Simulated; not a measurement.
We consider chalcopyrite CdSnP2, described by PBE-D4 (plane waves, PAW).

Settings: plane-wave cutoff 520 eV, 8×8×8 k mesh, Fermi–Dirac smearing 0.01 eV, scalar-relativistic PAW data made under PBE.

Computed at the level's own relaxed cell.

Question: Predict the band gap, lattice parameter a and pressure derivative B′ of the bulk modulus.

Answer: 
- band gap: 0.42 eV
- lattice parameter a: 5.904 Å
- pressure derivative B′ of the bulk modulus: 4.7

Measured, for comparison: band gap 1.17 eV (temperature not stated, no zero-point or thermal correction, direct or pseudo-direct at Γ; as tabulated in Ghosh et al. (2024), arXiv:2401.16805).

Note: the relaxation could not lower the start's symmetry, so the cell can be a saddle point above a distorted one; the bulk modulus comes from volumes at which shape and atoms were relaxed.

Spin–orbit coupling is not included.

The computed numbers hold no vibrational or temperature effects.

Cost on a shared machine: very roughly 22 core-minutes.

The program is an electronic-structure code.
